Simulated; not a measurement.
# C3HNS: harmonic frequencies at the relaxed geometry from a Python script

At which frequencies does C3HNS vibrate? A script is to give harmonic frequencies at the relaxed geometry; the system is C3HNS. SMILES: N#CC=C=S.

All numbers are computed with the Python package of the program. Level of theory: PBE0/def2-SVP.

**Measured values to compare with.**

“Laboratory and astronomical discovery of cyanothioketene, NCCHCS, in the cold starless core TMC-1”, 2024, arxiv:2405.02033 reports, for the gas of C3HNS at 2.5 K: rotational constant 23743.6 ± 0.00105 MHz.

How close the calculation comes is told below.

### 1 The structure

Bond lengths: N1–C2 1.159 Å, C2–C3 1.412 Å, C3–C4 1.296 Å, C4–S5 1.798 Å, C3–H6 1.081 Å. Angles: N1–C2–C3 178.9°, C2–C3–C4 118.8°, C2–C3–H6 119.8°, C4–C3–H6 121.4°, C3–C4–S5 179.0°.

The script holds or builds the structure itself.

### 2 Script

The input, c3hns.py:

```python
"""Vibrations and zero-point energy of C3HNS."""

import logging
import sys

import dft as az
import numpy as np

logging.basicConfig(stream=sys.stdout, format="%(name)s: %(message)s")
logger = logging.getLogger("c3hns")
logger.setLevel(logging.INFO)


def main() -> None:
    geometry_ang = [
        ("N", [-2.2576, -0.8296, 0.0784]),
        ("C", [-1.2652, -0.2315, 0.0368]),
        ("C", [-0.0714, 0.5204, -0.0144]),
        ("C", [1.0616, -0.1079, -0.0215]),
        ("S", [2.6498, -0.9512, -0.0328]),
        ("H", [-0.1172, 1.5997, -0.0465]),
    ]
    mol = az.Crystal.molecule()
    for symbol, xyz in geometry_ang:
        mol = mol.atom(symbol, xyz)

    setup = mol.calculation()
    setup = setup.basis(gaussian="def2-SVP").functional("pbe0")
    symbols = [site.symbol for site in mol.cartesian_sites]
    start = np.array([site.position_ang for site in mol.cartesian_sites], dtype=float)
    report = setup.relax(force_tolerance=0.003, max_steps=100).run().report
    end = np.array(report["positions_ang"])

    logger.info("final positions (A) and the move of each atom")
    for symbol, xyz, old in zip(symbols, end, start):
        logger.info(f"{symbol:2s} {xyz[0]:10.5f} {xyz[1]:10.5f} {xyz[2]:10.5f}   {np.linalg.norm(xyz - old):7.4f}")

    # frequencies need a stationary point, so they are taken at the relaxed geometry
    minimum = az.Crystal.molecule()
    for symbol, place in zip(symbols, end):
        minimum = minimum.atom(symbol, place.tolist())
    vibrating = (
        minimum.calculation()
        .basis(gaussian="def2-SVP")
        .functional("pbe0")
        .phonons(temperatures=(298.15, 498.15, 100))
    )
    vib = vibrating.run().report["vibrations"]
    sums = vib["harmonic_sums"]
    modes = [m["omega_inv_cm"] for m in sums["modes_at_gamma"] if m["rigid_motion"] == "no"]
    print("frequencies (1/cm):", " ".join(f"{w:.0f}" for w in modes))
    print("imaginary modes:", sum(w < 0 for w in modes), " zero-point energy:", round(sums["zero_point_energy_ev"], 4), "eV")
    logger.info("T (K)   F_vib (eV)   S_vib (meV/K)   C_vib (meV/K)")
    for row in zip(sums["temperatures_k"], sums["vibrational_free_energy_ev"], vib["entropy_ev_per_k"], vib["heat_capacity_ev_per_k"]):
        logger.info(f"{row[0]:6.1f} {row[1]:11.4f} {1000 * row[2]:13.4f} {1000 * row[3]:15.4f}")


if __name__ == "__main__":
    main()
```

### 3 Launch

Started as:

```sh
python c3hns.py
```

What it wrote:

```text
c3hns: final positions (A) and the move of each atom
c3hns: N    -2.28890   -0.80264    0.07817    0.0413
c3hns: C    -1.27190   -0.24418    0.03726    0.0144
c3hns: C    -0.04226    0.46130   -0.01314    0.0659
c3hns: C     1.14008   -0.14426   -0.02226    0.0865
c3hns: S     2.52544   -0.82831   -0.03375    0.1748
c3hns: H    -0.06245    1.55800   -0.04627    0.0688
frequencies (1/cm): 116 383 385 430 568 670 866 1058 1271 1863 2384 3176
imaginary modes: 0  zero-point energy: 0.8164 eV
c3hns: T (K)   F_vib (eV)   S_vib (meV/K)   C_vib (meV/K)
c3hns:  298.1      0.7791        0.3118          0.4072
c3hns:  398.1      0.7412        0.4448          0.5121
c3hns:  498.1      0.6904        0.5685          0.5917
```

It took 1.8 min on 1 thread of Arm Neoverse V1, shared host; peak memory 0.23 GiB.

### 4 The runs side by side

From the records of these 2 runs:

```
run  kind of run  energy from run 1 (eV)  SCF cycles in all  CPU time (s)
  1   relaxation                  0.0000                 90            33
  2      phonons                  0.0000                234            73
```

### 5 The relaxation of run 1, step by step

Relaxation path:

```
step  E - E(step 1) (eV)  largest force component (eV/Å)
   1              0.0000                          7.8476
   2             -0.9725                          4.1745
   3             -1.0450                          3.9163
   4             -1.1698                          0.8540
   5             -1.1767                          0.5941
   6             -1.1838                          0.0266
   7             -1.1838                          0.0215
   8             -1.1839                          0.0196
   9             -1.1839                          0.0021
```

Step 1 is the start.


Before: Bond lengths: N1–C2 1.159 Å, C2–C3 1.412 Å, C3–C4 1.296 Å, C4–S5 1.798 Å, C3–H6 1.081 Å. Angles: N1–C2–C3 178.9°, C2–C3–C4 118.8°, C2–C3–H6 119.8°, C4–C3–H6 121.4°, C3–C4–S5 179.0°.

After: Bond lengths: N1–C2 1.161 Å, C2–C3 1.419 Å, C3–C4 1.328 Å, C4–S5 1.545 Å, C3–H6 1.097 Å. Angles: N1–C2–C3 178.9°, C2–C3–C4 123.0°, C2–C3–H6 118.8°, C4–C3–H6 118.1°, C3–C4–S5 179.2°.

### 6 Vibrations

Frequencies (cm⁻¹; negative: imaginary): 116, 383, 385, 430, 568, 670, 866, 1058, 1271, 1863, 2384, 3176.

### 7 Outcome

| quantity | value |
| --- | --- |
| runs compared | 2 |
| moves of the relaxation of run 1 | 8 |
| energy gained in run 1 | 1.184 eV |
| last largest force component of run 1 | 0.0021 eV/Å |
| highest frequency | 3176 cm⁻¹ |
| imaginary modes | 0 |
| zero-point energy | 0.816 eV |

What this shows: The relaxed geometry gives a rotational constant A of 24714 MHz for the commonest isotopes; measured is 23743.6 MHz (2.5 K; “Laboratory and astronomical discovery of cyanothioketene, NCCHCS, in the cold starless core TMC-1”, 2024, arxiv:2405.02033), a miss of +4.1 %. Ground-state constants hold zero-point motion. Run 1: After 8 moves the largest shift is 0.175 Å, of atom 5 (S). All frequencies are real, so the geometry is a minimum. The values are harmonic; measured fundamentals also hold anharmonic shifts, mostly downward for stretches. The frequencies are harmonic and unscaled, in a modest basis.
